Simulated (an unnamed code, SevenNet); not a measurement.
# Ladder of methods for the elastic constant C44 of B20 (FeSi-type) FeSi

Reference value: 125 GPa (measured, temperature not stated, no zero-point or thermal correction; as tabulated in S\"ule et al. (2014), arXiv:1401.1310).

Q: Put these levels in order of the elastic constant C44 that they give for B20 (FeSi-type) FeSi, smallest first: HSE06 (unnamed code), LDA (unnamed code), SevenNet-l3i5, r²SCAN (unnamed code, at the measured cell).

A: SevenNet-l3i5 (88.7 GPa), r²SCAN (156 GPa), LDA (171 GPa), HSE06 (199 GPa)

Unless a cell is named, each level is at its own relaxed cell (SevenNet-l3i5 11.01, LDA 10.42, HSE06 10.51 Å³/atom).

Differences against the reference: SevenNet-l3i5 -29 %, LDA +37 %, r²SCAN +25 %, HSE06 +59 %.

The reference isn't brought to a static lattice, while the calculations are for one, so the differences are not the levels' errors alone. A static lattice is as a rule stiffer than a warm one, by over a tenth in soft solids. The crystal itself was run without spin with r²SCAN, LDA, HSE06; a magnetic state was not tried in these runs. Values are at the level's own equilibrium cell, but r²SCAN is at the measured cell, where it is under a tension of 12 GPa. Stretching a crystal as a rule softens it, so r²SCAN's place below LDA may not hold at its own cell. Cutoffs and k meshes differ between the levels. The unnamed code's density-functional and Hartree–Fock values are scalar-relativistic unless marked +SOC, with PAW data made under PBE.

Machine-learned potentials (SevenNet-l3i5) are trained on DFT data: a solid inside that data is no test of them.

Differences are worked out from the printed values.
